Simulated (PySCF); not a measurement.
## Working out the ionisation energy of C

C [He] 2s2 2p2 (3P) → C⁺ [He] 2s2 2p1 (2P). Calculation: PySCF 2.14, in aug-cc-pwCVTZ; the non-relativistic Hamiltonian (point nucleus). Frozen: nothing. Energies in hartree (1 hartree = 27.21139 eV):

```
            part   C (lower)  C⁺ (upper)
             UHF  -37.691872  -37.295126
CCSD correlation   -0.135824   -0.121418
             (T)   -0.002606   -0.001668
```

Problem. What does Hartree-Fock give?

Solution. (-37.295126) − (-37.691872) = 0.396746 hartree = 10.796 eV.

Problem. What do CCSD and CCSD(T) give?

Solution. The CCSD correlation energies differ by 0.014406 hartree = 0.392 eV and the triples by 0.000938 hartree = 0.026 eV, so CCSD gives 11.188 eV and CCSD(T) 11.214 eV.

Measured between the centres of the two terms (NIST): 11.262 eV, so CCSD(T) (valence and next inner shell) is off by -0.048 eV.

What remains against the reference includes basis incompleteness and higher excitations.
